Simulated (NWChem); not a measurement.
# SVWN5/def2-TZVP run of C3H3NO (oxazole)

We compute energy and forces of C3H3NO (oxazole). 

The results are computed with NWChem 7.3.0.

2 further runs of the same task are left out: 2 set aside as unsound or not needed.

## 1. The molecule

The species is C3H3NO (8 atoms), meant as a singlet with charge 0. As SMILES, `c1cocn1`. The coordinates come from a PBE0-D4/def2-TZVP relaxation.

Bond lengths: C1–C2 1.348 Å, C2–O3 1.358 Å, O3–C4 1.344 Å, C1–N5 1.382 Å, C4–N5 1.285 Å, C1–H6 1.078 Å, C2–H7 1.076 Å, C4–H8 1.079 Å. Some angles: C1–C2–O3 107.9°, C2–C1–N5 109.0°, C2–O3–C4 104.3°, O3–C4–N5 114.7°, C1–N5–C4 104.2°, C1–C2–H7 135.2°, O3–C2–H7 117.0°, C2–C1–H6 129.0°, N5–C1–H6 122.1°, O3–C4–H8 116.9°.

## 2. Energy and gradient at SVWN5/def2-TZVP

Contents of c3h3no.xyz:

```xyz
8
C3H3NO
C     -0.061900     0.929600     0.395600
C      1.003400     0.196300     0.014100
O      0.543600    -0.991000    -0.459600
C     -0.792200    -0.904500    -0.335200
N     -1.214100     0.202900     0.162800
H     -0.086300     1.920900     0.818200
H      2.069100     0.345200     0.007300
H     -1.369200    -1.756600    -0.659100
```

Contents of c3h3no.nw:

```
start c3h3no
title "C3H3NO"
memory total 2200 mb

geometry units angstroms noautosym nocenter noautoz
load format xyz c3h3no.xyz
end

basis spherical bse
* library def2-TZVP
end

dft
xc slater vwn_5
grid fine
convergence energy 1e-08
maxiter 100
mulliken
noprint "final vectors analysis"
end

task dft gradient
```

Started as:

```bash
nwchem c3h3no.nw > c3h3no.out
```

**Question.** What will come out? Wanted: total energy; dipole moment; largest force on an atom.

Computed results:

At SVWN5/def2-TZVP:

| quantity | value |
| --- | --- |
| total energy | -244.15266 Eh |
| dipole moment | 1.60 D |
| largest force on an atom | 0.481 eV/Å |

**Reading.** The largest force is 0.48 eV/Å: the shape isn't a stationary point for this species at this level. The measured dipole moment is 1.50 D (NIST CCCBDB); the computed value is 0.10 D (7 %) too high.

**Sources of the measured values.**

From NIST CCCBDB, for the gas: dipole moment 1.5 D.

The NWChem run behind this (8 atoms in its input) needed 95 s (wall time) on one thread of Intel Xeon 6975P-C (Granite Rapids). The host was shared with other jobs, which can slow a run.
